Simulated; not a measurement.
In the unnamed program at the PBEsol level (PAW), GeO2 in the rutile structure (P4_2/mnm) relaxes to a = 4.428 Å, c = 2.884 Å. Ge has 6 nearest neighbours from 1.88 Å (octahedral); O has 3 nearest neighbours from 1.88 Å (trigonal planar). Its formation energy from the elements is -1.70 eV/atom, with no fitted shifts.

It is gapped at this level: 1.56 eV (direct). The valence maximum lies at Γ and the conduction minimum at Γ. HSE06 on the same cell gives 3.54 eV. Gap from PBEsol with spin–orbit coupling: 1.56 eV. Electrons at the band edge weigh 0.20, 0.24, 0.24 mₑ (principal values). The hole mass is 1.1, 1.1, 1.8 mₑ (principal values).

The bulk modulus is 217 GPa. The relaxed-ion elastic constants in GPa are C11 = 291, C12 = 172, C13 = 167, C33 = 536, C44 = 141, C66 = 244. The elastic constants imply a Debye temperature near 726 K. Perturbation theory gives ε∞ = 4.37 (xx = yy), 4.67 (zz). Letting the ions move raises it to ε0 = 15.6 (xx = yy), 11.1 (zz). Born charges are Ge +4.23, O -2.12 e. The phonon dispersion is stable (no imaginary branch). Without the LO–TO term the highest mode at Γ lies at 817 cm⁻¹.

Measured, for comparison: gap (eV) 4.68 [direct (forbidden), UV absorption; temperature not stated; as given in Kelsey A. Mengle, Sieun Chae, Emmanouil Kioupakis, Journal of Applied Physics (2019), arXiv:1905.10301] against 1.56 (1.56 with spin–orbit coupling); HSE06 3.54; a (Å) 4.397 [temperature not stated; as given in Shoichiro Saito, Tomoya Ono, Japanese Journal of Applied Physics (2011), arXiv:1008.4998] against 4.428; c (Å) 2.862 [room temperature; as given in Zenji Hiroi, Progress in Solid State Chemistry (2015), arXiv:1503.02262] against 2.884. The calculation is for a static lattice.

The PBEsol relaxation kept the symmetry of its start. The references are the lowest solids computed at this level, not always the standard phases (solids in place of the gases). Spin–orbit coupling is left out wherever it is not named.

Potentials: the earlier of the program's two PAW sets. The files were generated under PBE; for other functionals the program regenerates the frozen cores, and for LDA and PBEsol the local potential too.
